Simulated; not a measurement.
TiCo (CsCl type): measured values beside static-lattice DFT from the program (plane waves, PAW), each functional on its own relaxed cell.

Basis and source of the measured values:
- a, V, B₀: room temperature; as given in arXiv:1910.09660
- ΔH_f: room temperature; 298 K; as given in Amanda Wang, Ryan Kingsbury, Matthew McDermott et al., Scientific Reports (2021), doi:10.1038/s41598-021-94550-5

| quantity | measured | PBE | PBEsol | r²SCAN |
|---|---|---|---|---|
| a (Å) | 2.995 | 2.986 | 2.939 | ? |
| V (Å³/atom) | 13.43 | 13.31 | 12.69 | ? |
| B₀ (GPa) | 154 | 163 | 180 | ? |
| ΔH_f (eV/atom) | -0.43 | -0.40 | -0.40 | ? |

Problem. Some entries are withheld; supply them.

Solution. 
- a (Å), r²SCAN: 2.989
- V (Å³/atom), r²SCAN: 13.35
- B₀ (GPa), r²SCAN: 161
- ΔH_f (eV/atom), r²SCAN: -0.41

Where the basis is not the static lattice, differences also hold thermal and zero-point effects, which the calculations leave out.

Spin orders computed, not proven ground states: TiCo, CsCl type with PBE ferromagnetic; TiCo, CsCl type with PBEsol ferromagnetic; TiCo, CsCl type with r²SCAN ferrimagnetic. All cells were relaxed under the symmetry of their starts (and spin orders); stability against distortions was not tested throughout.

Potentials: the later of the program's two PAW sets.

The program is a plane-wave DFT code.

Formation energies count from the lowest solids of the elements computed at the same level, not from gases.
